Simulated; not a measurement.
Results of PBE (plane waves, PAW) for TlSe (I4/mcm, No. 140).

Total energies, extrapolated to zero smearing (they compare only within this program, potentials and cutoff):

| system | energy (eV/atom) |
|---|---|
| TlSe (I4/mcm, No. 140), relaxed | -8456.7459 |
| hcp Tl | -11444.1540 |
| trigonal Se | -5469.0796 |

Question: Work out the formation enthalpy per atom.

Answer: ΔH_f ≈ ΔE = -8456.7459 − [1 × (-11444.1540) + 1 × (-5469.0796)]/2 = -0.129 eV/atom (0 K, no vibrations). The reference value is -0.317 ± 0.005 eV/atom (measured, 298 K, copied from a table, unchecked, no zero-point or thermal correction; as tabulated in Wang et al. (2021), doi:10.1038/s41598-021-94550-5), a difference of +0.188 eV/atom.

Spin–orbit coupling is left out; its size isn't shown.

The PAW data were made under PBE.

Note: the cell is over a tenth larger than the published one (another phase or state, or a fault of the published cell, is possible). Note: an element that serves as reference has a cell well above its measured volume.
